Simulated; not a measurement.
# LiH₂+ (triplet): BHLYP, wB97M-V, HSE06 over a scan of the scale of all distances, cc-pVQZ, part 2 of 3

Gaussian basis; cc-pVQZ, all electrons in the functionals. Earlier steps stand in the parts before.

### Step 12. wB97M-V, 1.140

File in.yaml:

```yaml
crystal:
  periodic: [false, false, false]
  atoms:
    - {symbol: Li, position_ang: [0.000000, 0.000000, 0.000000]}
    - {symbol: H, position_ang: [0.000000, 0.000000, -2.590811]}
    - {symbol: H, position_ang: [0.000000, 0.000000, 2.590811]}
basis:
  gaussian: {orbitals: cc-pVQZ}
total_charge: 1
magnetization: {spin_polarized: true, initial_magnetization: 2}
hamiltonian: {xc: {name: wB97M-V}}
output: {orbitals: {seedname: orbitals}}
```

On the command line:

```bash
dft run in.yaml --threads 1 --pin off --events-out ev --progress --plain --max-ram 2393MiB
```

The log of the run:

```text
Functional definition: wB97M-V
  name "wB97M-V"
  cite "Mardirossian & Head-Gordon, J. Chem. Phys. 144, 214110 (2016) doi:10.1063/1.4952647"
  cite "Becke, J. Chem. Phys. 107, 8554 (1997) doi:10.1063/1.475007"
  cite "Vydrov & Van Voorhis, J. Chem. Phys. 133, 244103 (2010) doi:10.1063/1.3521275"
  # Of w^i u^j: cxij and so on, Table III.
  parameter omega = 0.3/bohr
  parameter cx = 0.15
  parameter cx01 = 1.007
  parameter cx10 = 0.259
  parameter css00 = 0.443
  parameter css04 = -1.437
  parameter css10 = -4.535
  parameter css20 = -3.390
  parameter css43 = 4.278
  parameter cos00 = 1.000
  parameter cos10 = 1.358
  parameter cos20 = 2.924
  parameter cos21 = -8.812
  parameter cos60 = -1.390
  parameter cos61 = 9.142
  parameter b = 6.0
  parameter c = 0.01
  gx(w, u) = 1 - cx + cx01*u + cx10*w
  gss(w, u) = css00 + css04*u^4 + css10*w + css20*w^2 + css43*w^4*u^3
  gos(w, u) = cos00 + cos10*w + (cos20 + cos21*u)*w^2 + (cos60 + cos61*u)*w^6
  exchange = spin_sum(e_x_unif_sr(omega)*gx(b97_w, b97_u_x)) + cx*exact_x_sr(omega) + exact_x_lr(omega)
  correlation = spin_sum(e_c_pw_mod_same_spin*gss(b97_w, b97_u_same))
      + integral(e_c_pw_mod_opposite_spin*gos(b97_w_opposite, b97_u_opposite)) + vv10(b, c)
284 factors; their error is unknown
153 factors; integrals over basis functions are off by at most 4.7e-5 eV
mean field evaluation 1: about -225.0724 eV, gradient 2.7e0 eV
mean field evaluation 2: about -225.1436 eV, gradient 4.9e-1 eV
mean field evaluation 4: about -225.1431 eV, gradient 4.9e-1 eV
mean field evaluation 8: about -225.1419 eV, gradient 4.9e-3 eV
mean field -225.14189258 eV, -8.2738119457 hartree, gradient 7.6e-5 eV, S^2 2.000001; 0 other end points of the search recorded, 0 dependent functions left out
reference -225.14194025 eV, -8.2738136973 hartree; 3, 1 occupied and 112, 114 virtual orbitals, 284 factors
Total energy: -225.14194025 eV, -8.2738136973 hartree
```

It took 4.9 s on 1 thread of Arm Neoverse V2, shared host.

From the report: ⟨S²⟩ of the determinant 2.000 (pure triplet: 2.00).

From 1.000: +0.018 eV.

### Step 13. wB97M-V, 1.287

File in.yaml:

```yaml
crystal:
  periodic: [false, false, false]
  atoms:
    - {symbol: Li, position_ang: [0.000000, 0.000000, 0.000000]}
    - {symbol: H, position_ang: [0.000000, 0.000000, -2.924889]}
    - {symbol: H, position_ang: [0.000000, 0.000000, 2.924889]}
basis:
  gaussian: {orbitals: cc-pVQZ}
total_charge: 1
magnetization: {spin_polarized: true, initial_magnetization: 2}
hamiltonian: {xc: {name: wB97M-V}}
output: {forces: true, orbitals: {seedname: orbitals}}
```

Launched as before.

The log of the run:

```text
Functional definition: wB97M-V
  name "wB97M-V"
  cite "Mardirossian & Head-Gordon, J. Chem. Phys. 144, 214110 (2016) doi:10.1063/1.4952647"
  cite "Becke, J. Chem. Phys. 107, 8554 (1997) doi:10.1063/1.475007"
  cite "Vydrov & Van Voorhis, J. Chem. Phys. 133, 244103 (2010) doi:10.1063/1.3521275"
  # Of w^i u^j: cxij and so on, Table III.
  parameter omega = 0.3/bohr
  parameter cx = 0.15
  parameter cx01 = 1.007
  parameter cx10 = 0.259
  parameter css00 = 0.443
  parameter css04 = -1.437
  parameter css10 = -4.535
  parameter css20 = -3.390
  parameter css43 = 4.278
  parameter cos00 = 1.000
  parameter cos10 = 1.358
  parameter cos20 = 2.924
  parameter cos21 = -8.812
  parameter cos60 = -1.390
  parameter cos61 = 9.142
  parameter b = 6.0
  parameter c = 0.01
  gx(w, u) = 1 - cx + cx01*u + cx10*w
  gss(w, u) = css00 + css04*u^4 + css10*w + css20*w^2 + css43*w^4*u^3
  gos(w, u) = cos00 + cos10*w + (cos20 + cos21*u)*w^2 + (cos60 + cos61*u)*w^6
  exchange = spin_sum(e_x_unif_sr(omega)*gx(b97_w, b97_u_x)) + cx*exact_x_sr(omega) + exact_x_lr(omega)
  correlation = spin_sum(e_c_pw_mod_same_spin*gss(b97_w, b97_u_same))
      + integral(e_c_pw_mod_opposite_spin*gos(b97_w_opposite, b97_u_opposite)) + vv10(b, c)
284 factors; their error is unknown
153 factors; integrals over basis functions are off by at most 4.7e-5 eV
mean field evaluation 1: about -225.0338 eV, gradient 2.6e0 eV
mean field evaluation 2: about -225.0886 eV, gradient 4.3e-1 eV
mean field evaluation 4: about -225.0885 eV, gradient 4.3e-1 eV
mean field evaluation 8: about -225.0861 eV, gradient 5.1e-3 eV
mean field -225.08611925 eV, -8.2717623134 hartree, gradient 2.0e-5 eV, S^2 2.000000; 0 other end points of the search recorded, 0 dependent functions left out
the calculation of the forces begins
reference -225.08617124 eV, -8.2717642241 hartree; 3, 1 occupied and 112, 114 virtual orbitals, 284 factors
Total energy: -225.08617124 eV, -8.2717642241 hartree
Atom 0 at     0.000000     0.000000     0.000000 Å, force    -0.000000     0.000000    -0.000000 eV/Å
Atom 1 at     0.000000     0.000000    -2.924889 Å, force    -0.000000     0.000000     0.087566 eV/Å
Atom 2 at     0.000000     0.000000     2.924889 Å, force     0.000000     0.000000    -0.087566 eV/Å
Dipole moment:     0.000000     0.000000     0.000000 e Å
```

It took 3.2 s on 1 thread of Arm Neoverse V2, shared host.

From the report: ⟨S²⟩ of the determinant 2.000 (pure triplet: 2.00).

From 1.000: +0.073 eV.

### Step 14. wB97M-V, 1.524

File in.yaml:

```yaml
crystal:
  periodic: [false, false, false]
  atoms:
    - {symbol: Li, position_ang: [0.000000, 0.000000, 0.000000]}
    - {symbol: H, position_ang: [0.000000, 0.000000, -3.463505]}
    - {symbol: H, position_ang: [0.000000, 0.000000, 3.463505]}
basis:
  gaussian: {orbitals: cc-pVQZ}
total_charge: 1
magnetization: {spin_polarized: true, initial_magnetization: 2}
hamiltonian: {xc: {name: wB97M-V}}
output: {orbitals: {seedname: orbitals}}
```

Launched as before.

The log of the run:

```text
Functional definition: wB97M-V
  name "wB97M-V"
  cite "Mardirossian & Head-Gordon, J. Chem. Phys. 144, 214110 (2016) doi:10.1063/1.4952647"
  cite "Becke, J. Chem. Phys. 107, 8554 (1997) doi:10.1063/1.475007"
  cite "Vydrov & Van Voorhis, J. Chem. Phys. 133, 244103 (2010) doi:10.1063/1.3521275"
  # Of w^i u^j: cxij and so on, Table III.
  parameter omega = 0.3/bohr
  parameter cx = 0.15
  parameter cx01 = 1.007
  parameter cx10 = 0.259
  parameter css00 = 0.443
  parameter css04 = -1.437
  parameter css10 = -4.535
  parameter css20 = -3.390
  parameter css43 = 4.278
  parameter cos00 = 1.000
  parameter cos10 = 1.358
  parameter cos20 = 2.924
  parameter cos21 = -8.812
  parameter cos60 = -1.390
  parameter cos61 = 9.142
  parameter b = 6.0
  parameter c = 0.01
  gx(w, u) = 1 - cx + cx01*u + cx10*w
  gss(w, u) = css00 + css04*u^4 + css10*w + css20*w^2 + css43*w^4*u^3
  gos(w, u) = cos00 + cos10*w + (cos20 + cos21*u)*w^2 + (cos60 + cos61*u)*w^6
  exchange = spin_sum(e_x_unif_sr(omega)*gx(b97_w, b97_u_x)) + cx*exact_x_sr(omega) + exact_x_lr(omega)
  correlation = spin_sum(e_c_pw_mod_same_spin*gss(b97_w, b97_u_same))
      + integral(e_c_pw_mod_opposite_spin*gos(b97_w_opposite, b97_u_opposite)) + vv10(b, c)
284 factors; their error is unknown
153 factors; integrals over basis functions are off by at most 4.8e-5 eV
mean field evaluation 1: about -224.9678 eV, gradient 2.5e0 eV
mean field evaluation 2: about -225.0087 eV, gradient 3.7e-1 eV
mean field evaluation 4: about -225.0083 eV, gradient 3.7e-1 eV
mean field evaluation 8: about -225.0044 eV, gradient 1.3e-2 eV
mean field -225.00441854 eV, -8.2687598680 hartree, gradient 4.9e-5 eV, S^2 2.000000; 0 other end points of the search recorded, 0 dependent functions left out
reference -225.00447917 eV, -8.2687620961 hartree; 3, 1 occupied and 112, 114 virtual orbitals, 284 factors
Total energy: -225.00447917 eV, -8.2687620961 hartree
```

Run time: 2.8 s. Hardware: 1 thread of Arm Neoverse V2, shared host.

From the report: ⟨S²⟩ of the determinant 2.000 (pure triplet: 2.00).

From 1.000: +0.155 eV.

### Step 15. wB97M-V, 1.731

Changes to in.yaml since step 14:

```diff
@@ -4,4 +4,4 @@
     - {symbol: Li, position_ang: [0.000000, 0.000000, 0.000000]}
-    - {symbol: H, position_ang: [0.000000, 0.000000, -3.463505]}
-    - {symbol: H, position_ang: [0.000000, 0.000000, 3.463505]}
+    - {symbol: H, position_ang: [0.000000, 0.000000, -3.933942]}
+    - {symbol: H, position_ang: [0.000000, 0.000000, 3.933942]}
 basis:
```

The command is unchanged.

The log of the run:

```text
Functional definition: wB97M-V
  name "wB97M-V"
  cite "Mardirossian & Head-Gordon, J. Chem. Phys. 144, 214110 (2016) doi:10.1063/1.4952647"
  cite "Becke, J. Chem. Phys. 107, 8554 (1997) doi:10.1063/1.475007"
  cite "Vydrov & Van Voorhis, J. Chem. Phys. 133, 244103 (2010) doi:10.1063/1.3521275"
  # Of w^i u^j: cxij and so on, Table III.
  parameter omega = 0.3/bohr
  parameter cx = 0.15
  parameter cx01 = 1.007
  parameter cx10 = 0.259
  parameter css00 = 0.443
  parameter css04 = -1.437
  parameter css10 = -4.535
  parameter css20 = -3.390
  parameter css43 = 4.278
  parameter cos00 = 1.000
  parameter cos10 = 1.358
  parameter cos20 = 2.924
  parameter cos21 = -8.812
  parameter cos60 = -1.390
  parameter cos61 = 9.142
  parameter b = 6.0
  parameter c = 0.01
  gx(w, u) = 1 - cx + cx01*u + cx10*w
  gss(w, u) = css00 + css04*u^4 + css10*w + css20*w^2 + css43*w^4*u^3
  gos(w, u) = cos00 + cos10*w + (cos20 + cos21*u)*w^2 + (cos60 + cos61*u)*w^6
  exchange = spin_sum(e_x_unif_sr(omega)*gx(b97_w, b97_u_x)) + cx*exact_x_sr(omega) + exact_x_lr(omega)
  correlation = spin_sum(e_c_pw_mod_same_spin*gss(b97_w, b97_u_same))
      + integral(e_c_pw_mod_opposite_spin*gos(b97_w_opposite, b97_u_opposite)) + vv10(b, c)
284 factors; their error is unknown
153 factors; integrals over basis functions are off by at most 4.8e-5 eV
mean field evaluation 1: about -224.9275 eV, gradient 2.6e0 eV
mean field evaluation 2: about -224.9651 eV, gradient 3.5e-1 eV
mean field evaluation 4: about -224.9642 eV, gradient 3.5e-1 eV
mean field evaluation 8: about -224.9596 eV, gradient 1.2e-3 eV
mean field -224.95960875 eV, -8.2671131383 hartree, gradient 2.7e-5 eV, S^2 2.000000; 0 other end points of the search recorded, 0 dependent functions left out
reference -224.95967721 eV, -8.2671156542 hartree; 3, 1 occupied and 112, 114 virtual orbitals, 284 factors
Total energy: -224.95967721 eV, -8.2671156542 hartree
```

It took 2.9 s on 1 thread of Arm Neoverse V2, shared host.

From the report: ⟨S²⟩ of the determinant 2.000 (pure triplet: 2.00).

From 1.000: +0.200 eV.

### Step 16. wB97M-V, 1.986

File in.yaml:

```yaml
crystal:
  periodic: [false, false, false]
  atoms:
    - {symbol: Li, position_ang: [0.000000, 0.000000, 0.000000]}
    - {symbol: H, position_ang: [0.000000, 0.000000, -4.513465]}
    - {symbol: H, position_ang: [0.000000, 0.000000, 4.513465]}
basis:
  gaussian: {orbitals: cc-pVQZ}
total_charge: 1
magnetization: {spin_polarized: true, initial_magnetization: 2}
hamiltonian: {xc: {name: wB97M-V}}
output: {forces: true, orbitals: {seedname: orbitals}}
```

The command is unchanged.

The log of the run:

```text
Functional definition: wB97M-V
  name "wB97M-V"
  cite "Mardirossian & Head-Gordon, J. Chem. Phys. 144, 214110 (2016) doi:10.1063/1.4952647"
  cite "Becke, J. Chem. Phys. 107, 8554 (1997) doi:10.1063/1.475007"
  cite "Vydrov & Van Voorhis, J. Chem. Phys. 133, 244103 (2010) doi:10.1063/1.3521275"
  # Of w^i u^j: cxij and so on, Table III.
  parameter omega = 0.3/bohr
  parameter cx = 0.15
  parameter cx01 = 1.007
  parameter cx10 = 0.259
  parameter css00 = 0.443
  parameter css04 = -1.437
  parameter css10 = -4.535
  parameter css20 = -3.390
  parameter css43 = 4.278
  parameter cos00 = 1.000
  parameter cos10 = 1.358
  parameter cos20 = 2.924
  parameter cos21 = -8.812
  parameter cos60 = -1.390
  parameter cos61 = 9.142
  parameter b = 6.0
  parameter c = 0.01
  gx(w, u) = 1 - cx + cx01*u + cx10*w
  gss(w, u) = css00 + css04*u^4 + css10*w + css20*w^2 + css43*w^4*u^3
  gos(w, u) = cos00 + cos10*w + (cos20 + cos21*u)*w^2 + (cos60 + cos61*u)*w^6
  exchange = spin_sum(e_x_unif_sr(omega)*gx(b97_w, b97_u_x)) + cx*exact_x_sr(omega) + exact_x_lr(omega)
  correlation = spin_sum(e_c_pw_mod_same_spin*gss(b97_w, b97_u_same))
      + integral(e_c_pw_mod_opposite_spin*gos(b97_w_opposite, b97_u_opposite)) + vv10(b, c)
284 factors; their error is unknown
153 factors; integrals over basis functions are off by at most 4.9e-5 eV
mean field evaluation 1: about -224.8977 eV, gradient 2.6e0 eV
mean field evaluation 2: about -224.9343 eV, gradient 3.4e-1 eV
mean field evaluation 4: about -224.9336 eV, gradient 3.4e-1 eV
mean field evaluation 8: about -224.9287 eV, gradient 1.5e-3 eV
mean field -224.92870581 eV, -8.2659774763 hartree, gradient 5.3e-5 eV, S^2 2.000000; 0 other end points of the search recorded, 0 dependent functions left out
the calculation of the forces begins
reference -224.92878456 eV, -8.2659803705 hartree; 3, 1 occupied and 112, 114 virtual orbitals, 284 factors
Total energy: -224.92878456 eV, -8.2659803705 hartree
Atom 0 at     0.000000     0.000000     0.000000 Å, force    -0.000000     0.000000    -0.000000 eV/Å
Atom 1 at     0.000000     0.000000    -4.513465 Å, force     0.000000     0.000000     0.018939 eV/Å
Atom 2 at     0.000000     0.000000     4.513465 Å, force     0.000000     0.000000    -0.018939 eV/Å
Dipole moment:    -0.000000     0.000000    -0.000000 e Å
```

Run time: 3.4 s. Hardware: 1 thread of Arm Neoverse V2, shared host.

From the report: ⟨S²⟩ of the determinant 2.000 (pure triplet: 2.00).

From 1.000: +0.231 eV.

### Step 17. wB97M-V, 2.409

Changes to in.yaml since step 16:

```diff
@@ -4,4 +4,4 @@
     - {symbol: Li, position_ang: [0.000000, 0.000000, 0.000000]}
-    - {symbol: H, position_ang: [0.000000, 0.000000, -4.513465]}
-    - {symbol: H, position_ang: [0.000000, 0.000000, 4.513465]}
+    - {symbol: H, position_ang: [0.000000, 0.000000, -5.474792]}
+    - {symbol: H, position_ang: [0.000000, 0.000000, 5.474792]}
 basis:
```

Launched as before.

The log of the run:

```text
Functional definition: wB97M-V
  name "wB97M-V"
  cite "Mardirossian & Head-Gordon, J. Chem. Phys. 144, 214110 (2016) doi:10.1063/1.4952647"
  cite "Becke, J. Chem. Phys. 107, 8554 (1997) doi:10.1063/1.475007"
  cite "Vydrov & Van Voorhis, J. Chem. Phys. 133, 244103 (2010) doi:10.1063/1.3521275"
  # Of w^i u^j: cxij and so on, Table III.
  parameter omega = 0.3/bohr
  parameter cx = 0.15
  parameter cx01 = 1.007
  parameter cx10 = 0.259
  parameter css00 = 0.443
  parameter css04 = -1.437
  parameter css10 = -4.535
  parameter css20 = -3.390
  parameter css43 = 4.278
  parameter cos00 = 1.000
  parameter cos10 = 1.358
  parameter cos20 = 2.924
  parameter cos21 = -8.812
  parameter cos60 = -1.390
  parameter cos61 = 9.142
  parameter b = 6.0
  parameter c = 0.01
  gx(w, u) = 1 - cx + cx01*u + cx10*w
  gss(w, u) = css00 + css04*u^4 + css10*w + css20*w^2 + css43*w^4*u^3
  gos(w, u) = cos00 + cos10*w + (cos20 + cos21*u)*w^2 + (cos60 + cos61*u)*w^6
  exchange = spin_sum(e_x_unif_sr(omega)*gx(b97_w, b97_u_x)) + cx*exact_x_sr(omega) + exact_x_lr(omega)
  correlation = spin_sum(e_c_pw_mod_same_spin*gss(b97_w, b97_u_same))
      + integral(e_c_pw_mod_opposite_spin*gos(b97_w_opposite, b97_u_opposite)) + vv10(b, c)
284 factors; their error is unknown
153 factors; integrals over basis functions are off by at most 4.9e-5 eV
mean field evaluation 1: about -224.8770 eV, gradient 2.6e0 eV
mean field evaluation 2: about -224.9121 eV, gradient 3.3e-1 eV
mean field evaluation 4: about -224.9116 eV, gradient 3.3e-1 eV
mean field evaluation 8: about -224.9063 eV, gradient 1.5e-3 eV
mean field -224.90634695 eV, -8.2651558035 hartree, gradient 3.8e-5 eV, S^2 2.000000; 0 other end points of the search recorded, 0 dependent functions left out
the calculation of the forces begins
reference -224.90644280 eV, -8.2651593260 hartree; 3, 1 occupied and 112, 114 virtual orbitals, 284 factors
Total energy: -224.90644280 eV, -8.2651593260 hartree
Atom 0 at     0.000000     0.000000     0.000000 Å, force     0.000000     0.000000     0.000000 eV/Å
Atom 1 at     0.000000     0.000000    -5.474792 Å, force     0.000000    -0.000000     0.006524 eV/Å
Atom 2 at     0.000000     0.000000     5.474792 Å, force    -0.000000     0.000000    -0.006524 eV/Å
Dipole moment:    -0.000000    -0.000000     0.000000 e Å
```

Run time: 3.4 s. Hardware: 1 thread of Arm Neoverse V2, shared host.

From the report: ⟨S²⟩ of the determinant 2.000 (pure triplet: 2.00).

From 1.000: +0.253 eV.

(Part 2 of 3 ends here.)
